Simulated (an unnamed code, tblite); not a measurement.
How well does each level of theory give the lattice parameter a of 2H WSe2?

Reference value: 3.282 Å (measured, 300 K, not corrected to a static lattice; as tabulated in arXiv:1605.07067).

```json
[
 {"level (code)": "GFN1-xTB (tblite)", "value (Å)": "3.274", "difference (%)": "-0.24"},
 {"level (code)": "PBE (unnamed code)", "value (Å)": "3.321", "difference (%)": "+1.19"},
 {"level (code)": "PBE-D4 (unnamed code)", "value (Å)": "3.279", "difference (%)": "-0.09"},
 {"level (code)": "r²SCAN+rVV10 (unnamed code)", "value (Å)": "3.300", "difference (%)": "+0.55"},
 {"level (code)": "PBE0 (unnamed code)", "value (Å)": "3.286", "difference (%)": "+0.12"}
]
```

The reference is not for a static lattice or low temperature, so close values are not ranked against it.

The reference isn't brought to a static lattice, while the calculations are for one, so the differences are not the levels' errors alone. The crystal itself was run without spin with PBE, PBE-D4, r²SCAN+rVV10, PBE0; a magnetic state was not tried in these runs. Density-functional levels without +SOC have no spin–orbit coupling. GFN1-xTB: the cell is the same 2H structure, with a shorter c than at the density-functional levels. GFN1-xTB: the method was fitted mainly to molecules. GFN1-xTB: the run uses a supercell at the zone centre in place of a k mesh. PBE, PBE0: for a layered or molecular solid the relaxed cell lies over 5 % above the published volume, where the minimum can be shallow. PBE, PBE0: the cell comes from a level without a dispersion term, which matters for the spacing of layers, chains or molecules. Cutoffs and k meshes differ between the levels. The unnamed code's density-functional and Hartree–Fock values are scalar-relativistic unless marked +SOC, with PAW data made under PBE.

Differences are worked out from the printed values.

The unnamed code is a first-principles code.
